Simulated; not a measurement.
According to r²SCAN in a plane-wave PAW code, HfO2 in the monoclinic phase (P2_1/c; Hf on 4e, O on 4e, O on 4e) relaxes to a = 5.114 Å, b = 5.182 Å, c = 5.296 Å, β = 99.5°. Its formation energy from the elements is -3.77 eV/atom, with no fitted shifts.

The Kohn–Sham gap is 4.60 eV (indirect). The screened hybrid HSE06 puts the gap at 5.69 eV. Gap from r²SCAN with spin–orbit coupling: 4.59 eV. Electrons at the band edge weigh 1.0, 1.0, 5.2 mₑ (principal values). The hole mass is 2.1, 2.1, 8.0 mₑ (principal values).

The elastic constants imply a Debye temperature near 470 K. Born charges are Hf +5.14, O -2.59 to -2.55 e. Without the LO–TO term the highest mode at Γ lies at 770 cm⁻¹. Bader charges are Hf +2.73, O -1.39 to -1.34 e.

Measured, for comparison: gap (eV) 5.70 [temperature not stated; as given in Kamal Choudhary, Qin Zhang, Andrew C.E. Reid et al., Scientific Data (2018), arXiv:1804.01032] against 4.60 (4.59 with spin–orbit coupling); HSE06 5.69. The calculation is for a static lattice.

The cell was relaxed with r²SCAN under the symmetry of its start. The run is not spin-polarised. The references are the lowest solids computed at this level, not always the standard phases (solids in place of the gases). Spin–orbit coupling is left out wherever it is not named.

Potentials: the earlier of the program's two PAW sets. The files were generated under PBE; for other functionals the program regenerates the frozen cores, and for LDA and PBEsol the local potential too.
